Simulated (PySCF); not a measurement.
**SiH4S (sulfanylsilane) at r2SCAN/STO-3G**

Aim: the vertical ionisation energy of SiH4S (sulfanylsilane) at r2SCAN/STO-3G, from 2 runs. The job is set up through a Python script.

The results are computed with PySCF 2.14.0.

6 further runs of the same task are left out: 6 set aside as unsound or not needed.

### Step 1. The molecule

SiH4S: 6 atoms, total charge 0, spin state singlet. As SMILES, `[SiH3]S`. The coordinates come from a PBE0-D4/def2-TZVP relaxation.

Bond lengths: Si1–S2 2.137 Å, Si1–H3 1.485 Å, Si1–H4 1.482 Å, Si1–H5 1.485 Å, S2–H6 1.344 Å. Angles: Si1–S2–H6 94.7°, S2–Si1–H3 111.6°, S2–Si1–H4 104.8°, S2–Si1–H5 111.6°, H3–Si1–H4 110.0°, H3–Si1–H5 108.8°, H4–Si1–H5 110.0°.

### Step 2. The energy at r2SCAN/STO-3G

Contents of input.py:

```python
from pyscf import gto, dft

mol = gto.M(
    atom='''
Si    -0.320875    -0.497754    -0.823921
S      1.714549    -0.023811     2.632011
H     -3.079876    -0.140407    -0.456558
H      0.205224    -3.133733    -1.610992
H      0.566540     1.287281    -2.798873
H      0.994185     2.387291     2.971216
''',
    max_memory=1860,
    verbose=4,
    spin=0,
    unit='bohr',
    basis='sto-3g',
)

ks = dft.RKS(mol, xc='r2scan')
ks.grids.level = 5
ks.conv_tol = 1e-10
ks.kernel()
if not ks.converged:
    ks = ks.newton().run(ks.mo_coeff, ks.mo_occ)

e_tot = ks.e_tot
print('E(%s) = %.9f' % ('R2SCAN', e_tot))
```

Command:

```bash
$ OMP_NUM_THREADS=1 python input.py
```

Output:

```text
PySCF version 2.14.0

[INPUT] num. atoms = 6
[INPUT] num. electrons = 34
[INPUT] charge = 0
[INPUT] spin (= nelec alpha-beta = 2S) = 0
[INPUT] symmetry False subgroup None
[INPUT] Mole.unit = bohr
[INPUT] Symbol           X                Y                Z      unit          X                Y                Z       unit  Magmom
[INPUT]  1 Si    -0.169799737554  -0.263400073444  -0.436000216798 AA   -0.320875000000  -0.497754000000  -0.823921000000 Bohr   0.0
[INPUT]  2 S      0.907300257806  -0.012600238569   1.392800240091 AA    1.714549000000  -0.023811000000   2.632011000000 Bohr   0.0
[INPUT]  3 H     -1.629800191659  -0.074300184654  -0.241600089063 AA   -3.079876000000  -0.140407000000  -0.456558000000 Bohr   0.0
[INPUT]  4 H      0.108599863934  -1.658300088708  -0.852500253374 AA    0.205224000000  -3.133733000000  -1.610992000000 Bohr   0.0
[INPUT]  5 H      0.299800057075   0.681199769250  -1.481099807859 AA    0.566540000000   1.287281000000  -2.798873000000 Bohr   0.0
[INPUT]  6 H      0.526100045439   1.263299993034   1.572299795921 AA    0.994185000000   2.387291000000   2.971216000000 Bohr   0.0

nuclear repulsion = 89.2386232899776
number of shells = 14
number of NR pGTOs = 66
number of NR cGTOs = 22
basis = sto-3g
ecp = {}

******** <class 'pyscf.dft.rks.RKS'> ********
method = RKS
initial guess = minao
damping factor = 0
level_shift factor = 0
DIIS = <class 'pyscf.scf.diis.CDIIS'>
diis_start_cycle = 1
diis_space = 8
diis_damp = 0
SCF conv_tol = 1e-10
SCF conv_tol_grad = None
SCF max_cycles = 50
direct_scf = True
direct_scf_tol = 1e-13
XC library pyscf.dft.libxc version 7.0.0
    S. Lehtola, C. Steigemann, M. J.T. Oliveira, and M. A.L. Marques.,  SoftwareX 7, 1–5 (2018)
XC functionals = r2scan
    J. W. Furness, A. D. Kaplan, J. Ning, J. P. Perdew, and J. Sun.,  J. Phys. Chem. Lett. 11, 8208-8215 (2020)
    J. W. Furness, A. D. Kaplan, J. Ning, J. P. Perdew, and J. Sun.,  J. Phys. Chem. Lett. 11, 9248-9248 (2020)
    J. W. Furness, A. D. Kaplan, J. Ning, J. P. Perdew, and J. Sun.,  J. Phys. Chem. Lett. 11, 8208-8215 (2020)
    J. W. Furness, A. D. Kaplan, J. Ning, J. P. Perdew, and J. Sun.,  J. Phys. Chem. Lett. 11, 9248-9248 (2020)
radial grids:
    Treutler-Ahlrichs [JCP 102, 346 (1995); DOI:10.1063/1.469408] (M4) radial grids

becke partition: Becke, JCP 88, 2547 (1988); DOI:10.1063/1.454033
pruning grids: <function nwchem_prune>
grids dens level: 5
symmetrized grids: False
atomic radii adjust function: <function treutler_atomic_radii_adjust>
small_rho_cutoff = 0
Set gradient conv threshold to 1e-05
Initial guess from minao.
tot grids = 180760
init E= -681.829872424783
  HOMO = -0.256001218240155  LUMO = 0.0908542508544673  gap/eV = 9.43842
cycle= 1 E= -682.243996946969  delta_E= -0.414  |g|= 0.272  |ddm|= 2.62
  HOMO = -0.036144938264329  LUMO = 0.196966338672931  gap/eV = 6.34328
cycle= 2 E= -682.238225589293  delta_E= 0.00577  |g|= 0.298  |ddm|= 1.17
  HOMO = -0.091102529642123  LUMO = 0.190912800031771  gap/eV = 7.67403
cycle= 3 E= -682.277755966868  delta_E= -0.0395  |g|= 0.00885  |ddm|= 0.628
  HOMO = -0.0885823293224792  LUMO = 0.190743989554566  gap/eV = 7.60086
cycle= 4 E= -682.277808199975  delta_E= -5.22e-05  |g|= 0.00175  |ddm|= 0.0333
  HOMO = -0.088972096150505  LUMO = 0.190605155537036  gap/eV = 7.60768
cycle= 5 E= -682.277810269778  delta_E= -2.07e-06  |g|= 0.000179  |ddm|= 0.00557
  HOMO = -0.0890273948738112  LUMO = 0.190553238481523  gap/eV = 7.60778
cycle= 6 E= -682.277810283724  delta_E= -1.39e-08  |g|= 5.01e-05  |ddm|= 0.000451
  HOMO = -0.089022742832448  LUMO = 0.190560439961259  gap/eV = 7.60785
cycle= 7 E= -682.277810284841  delta_E= -1.12e-09  |g|= 1.84e-06  |ddm|= 9.64e-05
  HOMO = -0.0890230069920892  LUMO = 0.190560369768448  gap/eV = 7.60785
cycle= 8 E= -682.277810284843  delta_E= -1.82e-12  |g|= 3.57e-07  |ddm|= 5.77e-06
  HOMO = -0.0890229126317265  LUMO = 0.19056041738127  gap/eV = 7.60785
Extra cycle  E= -682.277810284843  delta_E= 2.27e-13  |g|= 2.09e-07  |ddm|= 1.4e-06
converged SCF energy = -682.277810284843
E(R2SCAN) = -682.277810285
```

Wall time 3.9 s (1 thread of Arm Neoverse V2, shared host); peak memory 0.21 GiB.

### Step 3. The doublet cation, same level

Contents of run.py:

```python
from pyscf import gto, dft

mol = gto.M(
    atom='''
Si  -0.169800  -0.263400  -0.436000
S    0.907300  -0.012600   1.392800
H   -1.629800  -0.074300  -0.241600
H    0.108600  -1.658300  -0.852500
H    0.299800   0.681200  -1.481100
H    0.526100   1.263300   1.572300
''',
    charge=1,
    basis='sto-3g',
    max_memory=1860,
    spin=1,
    verbose=3,
)

mf = dft.UKS(mol, xc='r2scan')
mf.conv_tol = 1e-10
mf.grids.level = 5
mf.kernel()
if not mf.converged:
    mf = mf.newton().run(mf.mo_coeff, mf.mo_occ)

e_tot = mf.e_tot
print('E(%s) = %.9f' % ('R2SCAN', e_tot))
```

Command:

```bash
$ OMP_NUM_THREADS=1 python run.py
```

Output:

```text
WARN: HOMO -0.256001230920257 >= LUMO -0.256001230920256

converged SCF energy = -682.021771886146  <S^2> = 0.75346563  2S+1 = 2.0034626
E(R2SCAN) = -682.021771886
```

Wall time 8.4 s (1 thread of Arm Neoverse V2, shared host); peak memory 0.23 GiB.

### Step 4. What came out

At r2SCAN/STO-3G:

| quantity | value |
| --- | --- |
| singlet SiH4S: total energy | -682.27781 Eh |
| singlet SiH4S: dipole moment | 1.04 D |
| singlet SiH4S: HOMO energy | -2.42 eV |
| singlet SiH4S: LUMO energy | 5.19 eV |
| singlet SiH4S: HOMO–LUMO gap | 7.61 eV |
| doublet cation: total energy | -682.02177 Eh |
| doublet cation: HOMO energy (highest over α and β) | -13.36 eV |
| doublet cation: LUMO energy (lowest over α and β) | -11.08 eV |
| doublet cation: ⟨S²⟩ | 0.753 |
| vertical ionisation energy (to the doublet cation) | 6.967 eV |

In words: The vertical ionisation energy comes to 6.97 eV (161 kcal/mol). The negative HOMO energy of the first species, 2.42 eV, lies 4.54 eV below that difference. In a minimal basis such a difference can be off by several eV, whatever the method. Mulliken charges (singlet SiH4S) run from -0.12 on H3 to +0.45 on Si1.
